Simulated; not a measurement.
# CH₅BS: single points with varied inputs, part 2 of 2

Gaussian basis; the settings change from run to run. Earlier steps stand in the parts before.

### Step 6. PBEsol/cc-pVTZ-DK

Set apart from the defaults: charge +1, multiplicity 2, atoms shaken by 0.08 Å, high accuracy.

in.yaml reads:

```yaml
crystal:
  periodic: [false, false, false]
  atoms:
    - {symbol: B, position_ang: [-0.591580, 0.675910, -0.550635]}
    - {symbol: C, position_ang: [0.682027, 0.091105, 0.296221]}
    - {symbol: S, position_ang: [0.509023, -1.344468, 1.115610]}
    - {symbol: H, position_ang: [-1.373856, -0.398821, -1.128497]}
    - {symbol: H, position_ang: [-0.733203, 1.825719, -0.863860]}
    - {symbol: H, position_ang: [0.613266, 0.953061, 1.153624]}
    - {symbol: H, position_ang: [1.631804, 0.545539, -0.382967]}
    - {symbol: H, position_ang: [-0.266092, -2.083810, 0.430527]}
basis:
  gaussian: {orbitals: cc-pVTZ-DK}
total_charge: 1
magnetization: {spin_polarized: true, initial_magnetization: 1}
hamiltonian: {xc: {name: PBEsol}}
accuracy: high
output: {forces: true}
```

Started as:

```bash
dft run in.yaml --threads 2 --pin off --events-out ev --progress --plain --max-ram 4352MiB
```

Output, shortened:

```text
Functional definition: PBEsol
  name "PBEsol"
  cite "Perdew et al., Phys. Rev. Lett. 100, 136406 (2008) doi:10.1103/PhysRevLett.100.136406"
  cite "Perdew, Burke & Ernzerhof, Phys. Rev. Lett. 77, 3865 (1996) doi:10.1103/PhysRevLett.77.3865"
  parent pbesol
[...]
2925 factors; integrals over basis functions are off by at most 3.8e-9 eV
[...]
mean field -12616.29344666 eV, -463.6402325338 hartree, gradient 6.6e-8 eV, S^2 0.752747; 4 other end points of the search recorded, 0 dependent functions left out
[...]
reference -12616.29345039 eV, -463.6402326709 hartree; 16, 15 occupied and 148, 149 virtual orbitals, 2925 factors
Total energy: -12616.29345039 eV, -463.6402326709 hartree
Relativity: scalar
Atom 0 at    -0.591580     0.675910    -0.550635 Å, force    -0.807733    -3.929893    -1.815389 eV/Å
Atom 1 at     0.682027     0.091105     0.296221 Å, force    -0.185807     5.947519    -1.226504 eV/Å
Atom 2 at     0.509023    -1.344468     1.115610 Å, force     2.278858     0.117122     3.150025 eV/Å
Atom 3 at    -1.373856    -0.398821    -1.128497 Å, force     1.273242     2.447028     1.303879 eV/Å
Atom 4 at    -0.733203     1.825719    -0.863860 Å, force     0.077328     0.087372     0.367090 eV/Å
Atom 5 at     0.613266     0.953061     1.153624 Å, force     0.947353    -1.621072    -1.051760 eV/Å
Atom 6 at     1.631804     0.545539    -0.382967 Å, force    -1.705335    -1.548779     1.600176 eV/Å
Atom 7 at    -0.266092    -2.083810     0.430527 Å, force    -1.877906    -1.499298    -2.327518 eV/Å
Dipole moment:     0.086863     0.112296    -0.068791 e Å
```

Run time: 17 s. Hardware: 2 threads of Arm Neoverse V1, shared host; peak memory 0.69 GiB.

Largest force 6.076 eV/Å, ⟨S²⟩ 0.753.

### Step 7. revPBE/def2-mTZVPP

Set apart from the defaults: atoms shaken by 0.15 Å, finite nuclei, D3(BJ) with three-body dispersion.

in.yaml reads:

```yaml
crystal:
  periodic: [false, false, false]
  atoms:
    - {symbol: B, position_ang: [-0.332489, 0.698930, -0.818211]}
    - {symbol: C, position_ang: [0.268568, 0.147198, 0.321457]}
    - {symbol: S, position_ang: [0.673359, -1.621374, 0.881802]}
    - {symbol: H, position_ang: [-1.587703, -0.290491, -1.073399]}
    - {symbol: H, position_ang: [-0.883555, 1.657565, -0.902187]}
    - {symbol: H, position_ang: [0.459600, 0.751027, 1.136117]}
    - {symbol: H, position_ang: [1.535538, 0.210605, -0.239527]}
    - {symbol: H, position_ang: [-0.290175, -2.229915, 0.355871]}
basis:
  gaussian: {orbitals: def2-mTZVPP, nuclear_model: gaussian}
hamiltonian: {xc: {name: revPBE}, dispersion: d3bjatm}
output: {forces: true}
```

Launched as before.

Output, shortened:

```text
Functional definition: revPBE
  name "revPBE"
  cite "Zhang & Yang, Phys. Rev. Lett. 80, 890 (1998) doi:10.1103/PhysRevLett.80.890"
  cite "Perdew, Burke & Ernzerhof, Phys. Rev. Lett. 77, 3865 (1996) doi:10.1103/PhysRevLett.77.3865"
[...]
896 factors; their error is unknown
[...]
mean field -12623.90643932 eV, -463.9200048540 hartree, gradient 3.7e-5 eV, S^2 0.000000; 0 other end points of the search recorded, 0 dependent functions left out
[...]
reference -12623.90648947 eV, -463.9200066969 hartree; 16, 16 occupied and 74, 74 virtual orbitals, 896 factors
Total energy: -12624.33233481 eV, -463.9356562245 hartree
Atom 0 at    -0.332489     0.698930    -0.818211 Å, force    -5.832038    -3.558908    -1.672557 eV/Å
Atom 1 at     0.268568     0.147198     0.321457 Å, force     6.226786    -3.280834     0.306579 eV/Å
Atom 2 at     0.673359    -1.621374     0.881802 Å, force     1.879330     1.936112     1.392152 eV/Å
Atom 3 at    -1.587703    -0.290491    -1.073399 Å, force     2.521928     1.336996    -0.612207 eV/Å
Atom 4 at    -0.883555     1.657565    -0.902187 Å, force     0.029657     2.941215    -0.815375 eV/Å
Atom 5 at     0.459600     0.751027     1.136117 Å, force     0.373710     1.577319     2.228571 eV/Å
Atom 6 at     1.535538     0.210605    -0.239527 Å, force    -2.519259     0.520797     0.678395 eV/Å
Atom 7 at    -0.290175    -2.229915     0.355871 Å, force    -2.680113    -1.472697    -1.505557 eV/Å
Dipole moment:     0.239784     0.186279     0.017944 e Å
```

Wall time 1.1 s (2 threads of Arm Neoverse V1, shared host).

Largest force 7.045 eV/Å, dipole 1.46 D.

### Step 8. SVWN5/STO-3G

This run has atoms shaken by 0.08 Å.

in.yaml reads:

```yaml
crystal:
  periodic: [false, false, false]
  atoms:
    - {symbol: B, position_ang: [-0.631258, 0.626140, -0.593630]}
    - {symbol: C, position_ang: [0.582839, 0.376332, 0.339387]}
    - {symbol: S, position_ang: [0.591928, -1.612174, 0.969510]}
    - {symbol: H, position_ang: [-1.367825, -0.332086, -1.016501]}
    - {symbol: H, position_ang: [-0.930720, 1.679781, -0.961105]}
    - {symbol: H, position_ang: [0.638024, 0.874437, 1.153800]}
    - {symbol: H, position_ang: [1.548164, 0.295770, -0.303837]}
    - {symbol: H, position_ang: [-0.282359, -1.919063, 0.421307]}
basis:
  gaussian: {orbitals: STO-3G}
hamiltonian: {xc: {name: SVWN5}}
output: {forces: true}
```

Same command.

Output, shortened:

```text
Functional definition: SVWN5
  name "SVWN5"
  cite "Dirac, Proc. Camb. Phil. Soc. 26, 376 (1930) doi:10.1017/S0305004100016108"
  cite "Slater, Phys. Rev. 81, 385 (1951) doi:10.1103/PhysRev.81.385"
  cite "Vosko, Wilk & Nusair, Can. J. Phys. 58, 1200 (1980) doi:10.1139/p80-159"
[...]
298 factors; integrals over basis functions are off by at most 5.0e-5 eV
[...]
mean field -12426.86785431 eV, -456.6789704125 hartree, gradient 1.3e-5 eV, S^2 0.000000; 1 other end points of the search recorded, 0 dependent functions left out
[...]
reference -12426.86787180 eV, -456.6789710550 hartree; 16, 16 occupied and 8, 8 virtual orbitals, 298 factors
Total energy: -12426.86787180 eV, -456.6789710550 hartree
Atom 0 at    -0.631258     0.626140    -0.593630 Å, force    -1.123678    -2.377385    -0.484651 eV/Å
Atom 1 at     0.582839     0.376332     0.339387 Å, force    -0.093114    -9.539233    -7.718983 eV/Å
Atom 2 at     0.591928    -1.612174     0.969510 Å, force    15.174980     8.332769     8.848287 eV/Å
Atom 3 at    -1.367825    -0.332086    -1.016501 Å, force     1.547467     1.744816     0.728269 eV/Å
Atom 4 at    -0.930720     1.679781    -0.961105 Å, force    -0.121061     0.876970    -0.091404 eV/Å
Atom 5 at     0.638024     0.874437     1.153800 Å, force     1.070042     4.929001     7.085165 eV/Å
Atom 6 at     1.548164     0.295770    -0.303837 Å, force    -1.403777     0.845685     1.198996 eV/Å
Atom 7 at    -0.282359    -1.919063     0.421307 Å, force   -15.050859    -4.812624    -9.565678 eV/Å
Dipole moment:    -0.034856     0.125352    -0.126276 e Å
```

Wall time 0.4 s (2 threads of Arm Neoverse V1, shared host).

Largest force 19.442 eV/Å, dipole 0.87 D.

### Step 9. r2SCAN50/6-31G*

Options: D3(BJ) with three-body dispersion.

in.yaml reads:

```yaml
crystal:
  periodic: [false, false, false]
  atoms:
    - {symbol: B, position_ang: [-0.646010, 0.537927, -0.606963]}
    - {symbol: C, position_ang: [0.544336, 0.194541, 0.321488]}
    - {symbol: S, position_ang: [0.642945, -1.456278, 1.059524]}
    - {symbol: H, position_ang: [-1.405084, -0.294976, -1.011307]}
    - {symbol: H, position_ang: [-0.778056, 1.673222, -0.964288]}
    - {symbol: H, position_ang: [0.617804, 0.936682, 1.123839]}
    - {symbol: H, position_ang: [1.437758, 0.376776, -0.298708]}
    - {symbol: H, position_ang: [-0.321494, -2.024992, 0.320717]}
basis:
  gaussian: {orbitals: "6-31G*"}
hamiltonian: {xc: {name: r2SCAN50}, dispersion: d3bjatm}
```

The command is unchanged.

Output, shortened:

```text
Functional definition: r2SCAN50
  name "r2SCAN50"
  cite "Bursch, Neugebauer, Ehlert & Grimme, J. Chem. Phys. 156, 134105 (2022) doi:10.1063/5.0086040"
  cite "Furness, Kaplan, Ning, Perdew & Sun, J. Phys. Chem. Lett. 11, 8208 (2020) doi:10.1021/acs.jpclett.0c02405"
  cite "Furness, Kaplan, Ning, Perdew & Sun, J. Phys. Chem. Lett. 11, 9248 (2020) doi:10.1021/acs.jpclett.0c03077"
  parent r2scan
[...]
614 factors; integrals over basis functions are off by at most 6.4e-4 eV
[...]
mean field -12626.45943695 eV, -464.0138257865 hartree, gradient 3.5e-5 eV, S^2 0.000000; 0 other end points of the search recorded, 0 dependent functions left out
reference -12626.45944100 eV, -464.0138259351 hartree; 16, 16 occupied and 43, 43 virtual orbitals, 614 factors
Total energy: -12626.50671054 eV, -464.0155630588 hartree
```

It took 1.4 s on 2 threads of Arm Neoverse V1, shared host.

### Step 10. HSE06/def2-TZVP

This run has charge -1, multiplicity 2, atoms shaken by 0.03 Å, D3(BJ) with three-body dispersion, high accuracy.

in.yaml reads:

```yaml
crystal:
  periodic: [false, false, false]
  atoms:
    - {symbol: B, position_ang: [-0.620163, 0.562484, -0.629054]}
    - {symbol: C, position_ang: [0.525252, 0.219490, 0.329555]}
    - {symbol: S, position_ang: [0.610622, -1.481321, 1.062099]}
    - {symbol: H, position_ang: [-1.419388, -0.293300, -1.043285]}
    - {symbol: H, position_ang: [-0.809798, 1.714578, -1.005352]}
    - {symbol: H, position_ang: [0.624503, 0.940283, 1.167362]}
    - {symbol: H, position_ang: [1.436403, 0.386595, -0.301344]}
    - {symbol: H, position_ang: [-0.341595, -2.025733, 0.322730]}
basis:
  gaussian: {orbitals: def2-TZVP}
total_charge: -1
magnetization: {spin_polarized: true, initial_magnetization: 1}
hamiltonian: {xc: {name: HSE06}, dispersion: d3bjatm}
accuracy: high
```

Same command.

Output, shortened:

```text
Functional definition: HSE06
  name "HSE06"
  cite "Heyd, Scuseria & Ernzerhof, J. Chem. Phys. 118, 8207 (2003) doi:10.1063/1.1564060"
  cite "Krukau, Vydrov, Izmaylov & Scuseria, J. Chem. Phys. 125, 224106 (2006) doi:10.1063/1.2404663"
  cite "Heyd & Scuseria, J. Chem. Phys. 120, 7274 (2004) doi:10.1063/1.1668634"
  cite "Ernzerhof & Perdew, J. Chem. Phys. 109, 3313 (1998) doi:10.1063/1.476928"
  cite "Perdew, Burke & Ernzerhof, Phys. Rev. Lett. 77, 3865 (1996) doi:10.1103/PhysRevLett.77.3865"
  parent pbe
[...]
  # The whole range is PBE's own exchange, as in plane waves. The composition of these papers is wPBEh.
[...]
2367 factors; integrals over basis functions are off by at most 3.7e-9 eV
99 factors; integrals over basis functions are off by at most 1.1e-9 eV
[...]
mean field -12623.57895773 eV, -463.9079701274 hartree, gradient 6.2e-8 eV, S^2 0.754331; 0 other end points of the search recorded, 0 dependent functions left out
reference -12623.57896135 eV, -463.9079702605 hartree; 17, 16 occupied and 112, 113 virtual orbitals, 2367 factors
Total energy: -12623.66770375 eV, -463.9112314836 hartree
```

Run time: 11 s. Hardware: 2 threads of Arm Neoverse V1, shared host; peak memory 0.63 GiB.

⟨S²⟩ 0.754.

### Step 11. The runs in one table

```tsv
level	charge	multiplicity	geometry	functions	energy (eV)	time
PBEsol/pcseg-2	0	1	relaxed	164	-12597.060	0.85 s
wPBEh/ANO-RCC-VTZP	-1	2	relaxed	164	-12655.170	18 s
rPW86-PBE/def2-mTZVP	0	1	shaken	75	-12643.734	2.9 s
SVWN5/6-31++G**	0	1	shaken	91	-12571.539	0.85 s
PBEsol/cc-pVTZ-DK	1	2	shaken	164	-12616.293	17 s
revPBE/def2-mTZVPP	0	1	shaken	90	-12624.332	1.1 s
SVWN5/STO-3G	0	1	shaken	24	-12426.868	0.4 s
r2SCAN50/6-31G*	0	1	relaxed	59	-12626.507	1.4 s
HSE06/def2-TZVP	-1	2	shaken	129	-12623.668	11 s
```

### Step 12. What came out

What follows sums up all 2 parts.

| quantity | value |
| --- | --- |
| runs | 9 |
| quickest | SVWN5/STO-3G, 0.4 s |
| slowest | wPBEh/ANO-RCC-VTZP, 18 s |
| spread of total energies, same state and geometry | 29.4 eV |

Run time spans a factor of 45, from SVWN5/STO-3G to wPBEh/ANO-RCC-VTZP. The jobs differ in tasks and options as well as level. The totals spread over 29 eV; they can't be compared across methods or bases.
